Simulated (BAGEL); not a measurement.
**CH2F2 (difluoromethane) at B3LYP/6-31G(d) (density fitting with qzvpp-jkfit, spherical functions)**

What is the energy change on altering one bond length of CH2F2 (difluoromethane) at B3LYP/6-31G* (density fitting with qzvpp-jkfit, spherical functions)? 

Program for the calculation: BAGEL 1.2.2.

16 further runs of the same task are left out: 16 set aside as unsound or not needed.

**The experiment to reproduce.**

NIST CCCBDB quotes, for the gas: dipole moment 1.97 D.

The results are compared with them further down.

## Step 1: Starting point

CH2F2 has 5 atoms, charge 0, and is taken as a singlet. As SMILES, `FCF`. The coordinates come from a PBE0-D4/def2-TZVP relaxation.

Bond lengths: F1–C2 1.351 Å, C2–F3 1.351 Å, C2–H4 1.093 Å, C2–H5 1.094 Å. Angles: F1–C2–F3 108.6°, F1–C2–H4 108.8°, F1–C2–H5 108.8°, F3–C2–H4 108.8°, F3–C2–H5 108.8°, H4–C2–H5 113.0°.

## Step 2: The energy at B3LYP/6-31G(d) (density fitting with qzvpp-jkfit, spherical functions)

input.json reads:

```json
{ "bagel": [

{
  "title": "molecule",
  "basis": "6-31gs.json",
  "df_basis": "qzvpp-jkfit",
  "angstrom": true,
  "geometry": [
    { "atom": "F", "xyz": [      -1.073300,       0.191200,       0.698300 ] },
    { "atom": "C", "xyz": [       0.010100,      -0.016900,      -0.082300 ] },
    { "atom": "F", "xyz": [       1.090500,      -0.179200,       0.713200 ] },
    { "atom": "H", "xyz": [      -0.142700,      -0.932900,      -0.659500 ] },
    { "atom": "H", "xyz": [       0.165300,       0.864200,      -0.711100 ] }
  ]
},

{ "title": "ks", "xc_func": "b3lyp" },

{ "title": "print", "file": "orbitals.molden", "orbitals": true }

]}
```

The basis set 6-31G* is read from a file made from the Basis Set Exchange's data (not shown).

Run with:

```
$ BAGEL_NUM_THREADS=1 BAGEL input.json > input.out
```

The program printed:

```text
* using 1 threads per process

  ===============================================================
  ===============================================================

  *** Geometry ***

  { "atom" : "F", "xyz" : [     -2.028243,      0.361316,      1.319596 ] },
  { "atom" : "C", "xyz" : [      0.019086,     -0.031936,     -0.155524 ] },
  { "atom" : "F", "xyz" : [      2.060746,     -0.338639,      1.347753 ] },
  { "atom" : "H", "xyz" : [     -0.269664,     -1.762926,     -1.246274 ] },
  { "atom" : "H", "xyz" : [      0.312372,      1.633101,     -1.343784 ] },

  Number of auxiliary basis functions:      265

  Since a DF basis is specified, we compute 2- and 3-index integrals:
    o Being stored without compression. Storage requirement is 0.004 GB

  Number of basis functions:       46
  Number of electrons      :       26

    * METHOD: MOLECULE                             0.06

  *** Kohn-Sham DFT ***

    * Removing 7492 points whose weight is below 1.00e-10
    * Grid points: 67038

  === Nuclear Repulsion ===
    77.4682105308

       - DIIS with orbital gradients will be used.

  === KS iteration (b3lyp / 6-31gs.json) ===
      0       -220.72288784          0.18057524           0.14
      1       -207.22055535          0.27093626           0.11
      2       -221.50461396          0.20173099           0.09
      3       -238.48621510          0.05416193           0.10
      4       -238.84706280          0.02909271           0.10
      5       -238.96680425          0.00524089           0.10
      6       -238.96946198          0.00246933           0.10
      7       -238.97021528          0.00051862           0.09
      8       -238.97024093          0.00021195           0.10
      9       -238.97024709          0.00007075           0.09
     10       -238.97024773          0.00002513           0.10
     11       -238.97024785          0.00000194           0.09
     12       -238.97024785          0.00000019           0.10
     13       -238.97024785          0.00000005           0.10
     14       -238.97024785          0.00000001           0.10
     15       -238.97024785          0.00000000           0.10
    * SCF iteration converged.

    * Permanent dipole moment:
           (   -0.001242,     0.019349,     0.664708) a.u.

    * METHOD: KS                                   1.83

    * METHOD: PRINT                                0.00

  ===============================================================
```

It took 2.2 s on 1 thread of Intel Xeon Platinum 8488C (Sapphire Rapids), shared host; peak memory 0.17 GiB.

## Step 3: The distorted shape

job.json reads:

```json
{ "bagel" : [

{
  "title" : "molecule",
  "basis" : "6-31gs.json",
  "df_basis" : "qzvpp-jkfit",
  "angstrom" : "true",
  "geometry" : [
    { "atom" : "F", "xyz" : [      -1.259544,      -0.866143,       1.452876 ] },
    { "atom" : "C", "xyz" : [      -0.176144,      -1.074243,       0.672276 ] },
    { "atom" : "F", "xyz" : [       0.904256,      -1.236543,       1.467776 ] },
    { "atom" : "H", "xyz" : [      -0.328944,      -1.990243,       0.095076 ] },
    { "atom" : "H", "xyz" : [       0.165300,       0.864200,      -0.711100 ] }
  ]
},

{
  "title" : "ks",
  "xc_func" : "b3lyp"
},

{
  "title" : "print",
  "file" : "orbitals.molden",
  "orbitals" : "true"
}

]}
```

The basis set 6-31G* is read from a file made from the Basis Set Exchange's data (not shown).

Run with:

```
$ BAGEL_NUM_THREADS=1 BAGEL job.json > job.out
```

The program printed:

```text
* using 1 threads per process

  ===============================================================
  ===============================================================

  *** Geometry ***

  { "atom" : "F", "xyz" : [     -2.380193,     -1.636773,      2.745538 ] },
  { "atom" : "C", "xyz" : [     -0.332864,     -2.030025,      1.270418 ] },
  { "atom" : "F", "xyz" : [      1.708796,     -2.336728,      2.773695 ] },
  { "atom" : "H", "xyz" : [     -0.621614,     -3.761014,      0.179668 ] },
  { "atom" : "H", "xyz" : [      0.312372,      1.633101,     -1.343784 ] },

  Number of auxiliary basis functions:      265

  Since a DF basis is specified, we compute 2- and 3-index integrals:
    o Being stored without compression. Storage requirement is 0.004 GB

  Number of basis functions:       46
  Number of electrons      :       26

    * METHOD: MOLECULE                             0.05

  *** Kohn-Sham DFT ***

    * Removing 6322 points whose weight is below 1.00e-10
    * Grid points: 68208

  === Nuclear Repulsion ===
    74.0490949383

       - DIIS with orbital gradients will be used.

  === KS iteration (b3lyp / 6-31gs.json) ===
      0       -220.84876297          0.17831800           0.14
      1       -206.33454980          0.24668446           0.11
      2       -222.82892329          0.19179370           0.10
      3       -237.87984120          0.05373139           0.09
      4       -238.18328276          0.05373773           0.09
      5       -238.77995514          0.00758601           0.10
      6       -238.74665846          0.01327091           0.10
      7       -238.80039682          0.00306320           0.10
      8       -238.80167474          0.00181974           0.09
      9       -238.80239481          0.00087935           0.09
     10       -238.80260554          0.00023873           0.09
     11       -238.80262144          0.00001550           0.11
     12       -238.80262151          0.00000537           0.11
     13       -238.80262151          0.00000355           0.10
     14       -238.80262151          0.00000045           0.10
     15       -238.80262151          0.00000017           0.10
     16       -238.80262151          0.00000001           0.10
     17       -238.80262151          0.00000000           0.09
    * SCF iteration converged.

    * Permanent dipole moment:
           (    0.105214,     0.620265,     0.144732) a.u.

    * METHOD: KS                                   2.03

    * METHOD: PRINT                                0.00

  ===============================================================
```

Wall time 2.3 s (1 thread of Intel Xeon Platinum 8488C (Sapphire Rapids), shared host); peak memory 0.17 GiB.

## Step 4: Outcome

At B3LYP/6-31G* (density fitting with qzvpp-jkfit, spherical functions):

```
                                                         quantity          value
                                        first shape: total energy  -238.97025 Eh
                                       first shape: dipole moment         1.69 D
                                         first shape: HOMO energy       -9.15 eV
                                         first shape: LUMO energy        2.94 eV
                                       first shape: HOMO–LUMO gap       12.09 eV
                                    distorted shape: total energy  -238.80262 Eh
                                   distorted shape: dipole moment         1.64 D
                                     distorted shape: HOMO energy       -7.04 eV
                                     distorted shape: LUMO energy       -3.43 eV
                                   distorted shape: HOMO–LUMO gap        3.61 eV
energy change with the C2–H5 bond stretched from 1.094 to 2.406 Å       4.561 eV
```

In words: One bond (distorted shape) is far stretched, which a spin-restricted single reference describes badly; a broken-symmetry solution may lie lower. With the C2–H5 bond stretched from 1.094 to 2.406 Å the energy rises by 4.56 eV (440 kJ/mol). The first shape isn't relaxed at this level, so the change isn't measured from a minimum. A restricted reference can't describe the breaking bond well at this length. Experiment gives 1.97 D for the dipole moment (NIST CCCBDB), so the computed value is 0.28 D (14 %) too low.
